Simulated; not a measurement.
**BHO (singlet): correlated methods under varied settings at scale of all distances = 1.308**

Aim: run BHO (singlet) at one geometry under a spread of methods and options, and see what each costs and gives.

Computed with an electronic-structure code, Gaussian basis. Level: the settings change from run to run.

20 further runs of the same task are left out: 2 for a mislabelled method, 4 for a known fault of the program, 10 that didn't finish, 4 set aside as unsound or not needed.

### Step 1. The system

The geometry derives from a PBE0/def2-TZVP stationary point (not a proven minimum). All distances are scaled together.

3 atoms, charge 0, spin multiplicity 1.

Atoms are counted from 1 here; the program's logs count them from 0.

Bond lengths: B1–O2 1.567 Å.

### Step 2. NEVPT2(2,2)/STO-3G

in.yaml reads:

```yaml
crystal:
  periodic: [false, false, false]
  atoms:
    - {symbol: B, position_ang: [0.000000, 0.000000, 0.011011]}
    - {symbol: O, position_ang: [0.000000, 0.000000, -1.555922]}
    - {symbol: H, position_ang: [0.000000, 0.000000, 1.544912]}
basis:
  gaussian: {orbitals: STO-3G}
correlation: {method: sc_nevpt2, electrons: valence, active_space: {window: {electrons: 2, orbitals: 2}}}
```

Run with:

```console
> dft run in.yaml --threads 1 --pin off --events-out ev --progress --plain --max-ram 2393MiB
```

What it wrote:

```text
Functional definition: HF
  name "HF"
  cite "Fock, Z. Phys. 61, 126 (1930) doi:10.1007/BF01340294"
  parent pbe
  exchange = exact_x
  correlation = 0
145 factors; integrals over basis functions are off by at most 4.5e-5 eV
mean field evaluation 1: about -2674.9678 eV, gradient 4.2e1 eV
mean field evaluation 2: about -2674.9676 eV, gradient 4.2e1 eV
mean field evaluation 4: about -2682.5888 eV, gradient 5.9e0 eV
mean field evaluation 8: about -2682.7555 eV, gradient 7.8e-2 eV
mean field -2682.74726950 eV, -98.5891437226 hartree, gradient 2.8e-6 eV, S^2 0.000000; 0 other end points of the search recorded, 0 dependent functions left out; unrestricted orbitals would lower it
reference -2682.74726950 eV, -98.5891437226 hartree; 7, 7 occupied and 4, 4 virtual orbitals, 145 factors
state -2684.27977862 eV, -98.6454623943 hartree
state -2684.27977862 eV, -98.6454623943 hartree; corrected -2686.80613649 eV, -98.7383043334 hartree
Total energy: -2686.80613649 eV, -98.7383043334 hartree
```

Run time: 0.09 s. Hardware: 1 thread of Arm Neoverse V1, shared host.

From the report: 4 determinants; active occupations 1.72, 0.28.

### Step 3. CCSD(T) on RHF/6-31G

in.yaml reads:

```yaml
crystal:
  periodic: [false, false, false]
  atoms:
    - {symbol: B, position_ang: [0.000000, 0.000000, 0.011011]}
    - {symbol: O, position_ang: [0.000000, 0.000000, -1.555922]}
    - {symbol: H, position_ang: [0.000000, 0.000000, 1.544912]}
basis:
  gaussian: {orbitals: 6-31G, point_charges: [{charge: 1.00, position_ang: [3.685, 0.716, -0.492]}]}
magnetization: {spin_polarized: false}
correlation: {method: ccsd_t, electrons: outside_noble_gas}
accuracy: high
```

Same command.

What it wrote:

```text
Functional definition: HF
  name "HF"
  cite "Fock, Z. Phys. 61, 126 (1930) doi:10.1007/BF01340294"
  parent pbe
  exchange = exact_x
  correlation = 0
406 factors; integrals over basis functions are off by at most 3.2e-9 eV
mean field evaluation 1: about -2713.7305 eV, gradient 4.7e1 eV
mean field evaluation 2: about -2713.7323 eV, gradient 4.7e1 eV
mean field evaluation 4: about -2719.8685 eV, gradient 3.3e0 eV
mean field evaluation 8: about -2719.9394 eV, gradient 2.0e-1 eV
mean field evaluation 16: about -2719.9401 eV, gradient 2.5e-8 eV
mean field -2719.94006588 eV, -99.9559537796 hartree, gradient 2.5e-8 eV, S^2 0.000000; 0 other end points of the search recorded, 0 dependent functions left out; unrestricted orbitals would lower it
2 core orbitals not correlated: weight in the atoms' cores, before any rotation towards them, 1.000 or more for the frozen orbitals, at most 0.000 for the correlated occupied ones
reference -2719.94006588 eV, -99.9559537796 hartree; 5, 5 occupied and 13, 13 virtual orbitals, 406 factors
second order -6.41364578 eV of doubles, -0.00000000 eV of singles
cycle   1  -5.37591181 eV  change     1.0e0 eV  update   2.4e-1
cycle   2  -6.12327125 eV  change   -7.5e-1 eV  update   1.3e-1
cycle   3  -6.33673918 eV  change   -2.1e-1 eV  update   5.6e-2
cycle   4  -6.32409682 eV  change    1.3e-2 eV  update   1.3e-2
cycle   5  -6.33205838 eV  change   -8.0e-3 eV  update   5.7e-3
cycle   6  -6.33622897 eV  change   -4.2e-3 eV  update   2.8e-3
cycle   7  -6.33318414 eV  change    3.0e-3 eV  update   1.1e-3
cycle   8  -6.33334519 eV  change   -1.6e-4 eV  update   3.4e-4
cycle   9  -6.33360546 eV  change   -2.6e-4 eV  update   1.0e-4
cycle  10  -6.33353899 eV  change    6.6e-5 eV  update   4.0e-5
cycle  11  -6.33353287 eV  change    6.1e-6 eV  update   1.3e-5
cycle  12  -6.33354761 eV  change   -1.5e-5 eV  update   6.5e-6
cycle  13  -6.33354356 eV  change    4.0e-6 eV  update   3.8e-6
cycle  14  -6.33354394 eV  change   -3.7e-7 eV  update   1.7e-6
cycle  15  -6.33354549 eV  change   -1.6e-6 eV  update   5.8e-7
cycle  16  -6.33354557 eV  change   -7.3e-8 eV  update   2.5e-7
cycle  17  -6.33354559 eV  change   -2.2e-8 eV  update   9.9e-8
cycle  18  -6.33354342 eV  change    2.2e-6 eV  update   3.0e-7
cycle  19  -6.33354353 eV  change   -1.1e-7 eV  update   1.8e-7
cycle  20  -6.33354326 eV  change    2.7e-7 eV  update   6.2e-8
cycle  21  -6.33354319 eV  change    6.7e-8 eV  update   2.3e-8
cycle  22  -6.33354317 eV  change    2.0e-8 eV  update   1.0e-8
cycle  23  -6.33354317 eV  change    3.2e-9 eV  update   3.4e-9
cycle  24  -6.33354316 eV  change    1.2e-9 eV  update   1.6e-9
cycle  25  -6.33354316 eV  change  -1.7e-10 eV  update  8.9e-10
perturbative correction -0.45510584 eV, -0.0167248313 hartree
Total energy: -2726.72871489 eV, -100.2054320291 hartree
```

Run time: 0.27 s. Hardware: 1 thread of Arm Neoverse V1, shared host.

From the report: correlation -6.7886 eV; T1 0.058; largest double amplitude 0.10.

### Step 4. MP2 on UHF/cc-pVDZ

in.yaml reads:

```yaml
crystal:
  periodic: [false, false, false]
  atoms:
    - {symbol: B, position_ang: [0.000000, 0.000000, 0.011011]}
    - {symbol: O, position_ang: [0.000000, 0.000000, -1.555922]}
    - {symbol: H, position_ang: [0.000000, 0.000000, 1.544912]}
basis:
  gaussian: {orbitals: cc-pVDZ}
magnetization: {spin_polarized: true, initial_magnetization: 0}
correlation: {method: mp2, electrons: all}
```

Same command.

What it wrote:

```text
Functional definition: HF
  name "HF"
  cite "Fock, Z. Phys. 61, 126 (1930) doi:10.1007/BF01340294"
  parent pbe
  exchange = exact_x
  correlation = 0
304 factors; integrals over basis functions are off by at most 1.3e-3 eV
mean field evaluation 1: about -2715.0151 eV, gradient 3.3e1 eV
mean field evaluation 2: about -2715.0157 eV, gradient 3.3e1 eV
mean field evaluation 4: about -2720.8931 eV, gradient 2.5e0 eV
mean field evaluation 8: about -2720.9678 eV, gradient 6.5e-4 eV
mean field evaluation 16: about -2720.9679 eV, gradient 5.4e-2 eV
mean field evaluation 32: about -2719.0473 eV, gradient 1.6e-2 eV
mean field evaluation 64: about -2721.0033 eV, gradient 4.4e-6 eV
mean field evaluation 96: about -2720.9599 eV, gradient 6.6e-1 eV
mean field evaluation 128: about -2721.0015 eV, gradient 2.4e-2 eV
mean field -2721.00326232 eV, -99.9950255279 hartree, gradient 4.3e-6 eV, S^2 0.581099; 13 other end points of the search recorded, 0 dependent functions left out
reference -2721.00326232 eV, -99.9950255279 hartree; 7, 7 occupied and 26, 26 virtual orbitals, 304 factors
second order -7.09017751 eV of doubles, -0.00000000 eV of singles
Total energy: -2728.09343983 eV, -100.2555847456 hartree
```

Wall time 0.54 s (1 thread of Arm Neoverse V1, shared host).

From the report: ⟨S²⟩ of the determinant 0.581 (pure singlet: 0.00). The determinant is far from a pure spin state, so its energy mixes those of several spin states (harmless only where they are near-degenerate, as at dissociation).

### Step 5. BCCD on RHF/6-31++G**

in.yaml: that of step 4 with these lines changed.

```diff
@@ -7,4 +7,5 @@
 basis:
-  gaussian: {orbitals: cc-pVDZ}
-magnetization: {spin_polarized: true, initial_magnetization: 0}
-correlation: {method: mp2, electrons: all}
+  gaussian: {orbitals: "6-31++G**"}
+magnetization: {spin_polarized: false}
+correlation: {method: bccd, electrons: valence}
+accuracy: high
```

Launched as before.

What it wrote:

```text
Functional definition: HF
  name "HF"
  cite "Fock, Z. Phys. 61, 126 (1930) doi:10.1007/BF01340294"
  parent pbe
  exchange = exact_x
  correlation = 0
744 factors; integrals over basis functions are off by at most 3.3e-9 eV
mean field evaluation 1: about -2714.6034 eV, gradient 5.0e1 eV
mean field evaluation 2: about -2714.6045 eV, gradient 5.0e1 eV
mean field evaluation 4: about -2720.7838 eV, gradient 4.0e0 eV
mean field evaluation 8: about -2720.8738 eV, gradient 1.4e-1 eV
mean field evaluation 16: about -2706.3959 eV, gradient 8.3e1 eV
mean field -2720.87398125 eV, -99.9902745364 hartree, gradient 2.3e-8 eV, S^2 0.000000; 0 other end points of the search recorded, 0 dependent functions left out
2 core orbitals not correlated: weight in the atoms' cores, before any rotation towards them, 1.000 or more for the frozen orbitals, at most 0.000 for the correlated occupied ones
reference -2720.87398125 eV, -99.9902745364 hartree; 5, 5 occupied and 37, 37 virtual orbitals, 744 factors
second order -8.36028436 eV of doubles, -0.00000000 eV of singles
cycle   1  -7.16092173 eV  change     1.2e0 eV  update   2.2e-1
cycle   2  -8.01457251 eV  change   -8.5e-1 eV  update   1.7e-1
cycle   3  -8.21139161 eV  change   -2.0e-1 eV  update   5.2e-2
cycle   4  -8.19664982 eV  change    1.5e-2 eV  update   2.9e-2
cycle   5  -8.17695414 eV  change    2.0e-2 eV  update   6.9e-3
cycle   6  -8.18023969 eV  change   -3.3e-3 eV  update   3.4e-3
cycle   7  -8.17729061 eV  change    2.9e-3 eV  update   1.4e-3
cycle   8  -8.17582964 eV  change    1.5e-3 eV  update   4.3e-4
cycle   9  -8.17607886 eV  change   -2.5e-4 eV  update   1.3e-4
cycle  10  -8.17617653 eV  change   -9.8e-5 eV  update   5.5e-5
cycle  11  -8.17613016 eV  change    4.6e-5 eV  update   1.7e-5
cycle  12  -8.17614661 eV  change   -1.6e-5 eV  update   8.8e-6
cycle  13  -8.17616633 eV  change   -2.0e-5 eV  update   2.7e-6
cycle  14  -8.17616006 eV  change    6.3e-6 eV  update   1.3e-6
cycle  15  -8.17616094 eV  change   -8.8e-7 eV  update   4.0e-7
cycle  16  -8.17616143 eV  change   -4.9e-7 eV  update   1.3e-7
cycle  17  -8.17616154 eV  change   -1.1e-7 eV  update   5.9e-8
cycle  18  -8.17616122 eV  change    3.2e-7 eV  update   1.1e-7
cycle  19  -8.17616116 eV  change    6.4e-8 eV  update   4.3e-8
cycle  20  -8.17616111 eV  change    5.3e-8 eV  update   2.0e-8
cycle  21  -8.17616109 eV  change    1.4e-8 eV  update   1.0e-8
cycle  22  -8.17616110 eV  change   -7.4e-9 eV  update   7.0e-9
cycle  23  -8.17616110 eV  change   -1.8e-9 eV  update   3.9e-9
cycle  24  -8.17616110 eV  change   -1.8e-9 eV  update   1.8e-9
cycle  25  -8.17616110 eV  change   -2.1e-9 eV  update  6.7e-10
cycle  26  -8.17616110 eV  change   8.8e-10 eV  update  2.5e-10
Total energy: -2729.05014236 eV, -100.2907429150 hartree
```

Wall time 1 s (1 thread of Arm Neoverse V1, shared host).

From the report: correlation -8.1762 eV; largest double amplitude 0.05.

### Step 6. HF/6-31G*

in.yaml: that of step 5 with these lines changed.

```diff
@@ -7,5 +7,7 @@
 basis:
-  gaussian: {orbitals: "6-31++G**"}
-magnetization: {spin_polarized: false}
-correlation: {method: bccd, electrons: valence}
+  gaussian: {orbitals: "6-31G*"}
+magnetization: {spin_polarized: true, initial_magnetization: 0}
+hamiltonian: {xc: hf}
 accuracy: high
+scf: {lower_state_search: off}
+output: {forces: true, orbitals: {seedname: orbitals}}
```

Launched as before.

What it wrote:

```text
Functional definition: HF
  name "HF"
  cite "Fock, Z. Phys. 61, 126 (1930) doi:10.1007/BF01340294"
  parent pbe
  exchange = exact_x
  correlation = 0
these checks for a lower state are left out or cut short: stability, starts, cluster_reference, orbital_swaps, neighbouring_geometries, increment
567 factors; integrals over basis functions are off by at most 3.2e-9 eV
mean field evaluation 1: about -2714.4921 eV, gradient 3.4e1 eV
mean field evaluation 2: about -2714.4928 eV, gradient 3.4e1 eV
mean field evaluation 4: about -2720.5338 eV, gradient 2.5e0 eV
mean field evaluation 8: about -2720.6082 eV, gradient 7.9e-4 eV
mean field -2720.60818919 eV, -99.9805068584 hartree, gradient 2.2e-8 eV, S^2 0.000000; 0 other end points of the search recorded, 0 dependent functions left out
the calculation of the forces begins
reference -2720.60818919 eV, -99.9805068584 hartree; 7, 7 occupied and 25, 25 virtual orbitals, 567 factors
Total energy: -2720.60818919 eV, -99.9805068584 hartree
Atom 0 at     0.000000     0.000000     0.011011 Å, force    -0.000000     0.000000    -8.535007 eV/Å
Atom 1 at     0.000000     0.000000    -1.555922 Å, force    -0.000000    -0.000000    13.394661 eV/Å
Atom 2 at     0.000000     0.000000     1.544912 Å, force     0.000000     0.000000    -4.859654 eV/Å
Dipole moment:     0.000000    -0.000000     0.988907 e Å
Checks for a lower state left out: stability, starts, cluster_reference, orbital_swaps, neighbouring_geometries, increment
```

Run time: 0.3 s. Hardware: 1 thread of Arm Neoverse V1, shared host.

From the report: ⟨S²⟩ of the determinant 0.000 (pure singlet: 0.00).

[end of part 1 of 2]
